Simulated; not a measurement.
Zinc-blende CuBr, treated with r²SCAN0 (PAW).

Numerical settings: plane-wave cutoff 520 eV, 8×8×8 k mesh, Fermi–Dirac smearing 0.01 eV, no spin polarisation, scalar-relativistic PAW data made under PBE.

The volume scan:

```csv
V (Å³/atom),E − E_lowest (meV/atom),P (GPa)
21.875,9.38,2.723
22.478,2.02,1.227
22.902,0.00,0.308
23.631,1.76,-1.046
24.207,7.18,-1.946
```

Q: Fit the third-order Birch–Murnaghan equation and give B0 and B′.

A: V0 = 23.058 Å³/atom, B0 = 45.3 GPa, B′ = 5.0 (fit to the energies at full precision).

Measured, for comparison: bulk modulus 36.6 GPa (temperature not stated, no zero-point or thermal correction; as tabulated in Gopakumar et al. (2017), arXiv:1612.07068); equilibrium volume per atom 22.86 Å³/atom (low temperature, extrapolated to low temperature; as tabulated in arXiv:1206.3780). Computed (rounded) less measured: bulk modulus +24 %, equilibrium volume per atom +0.9 %.

It cost around 22 core-minutes (rough) of CPU time.
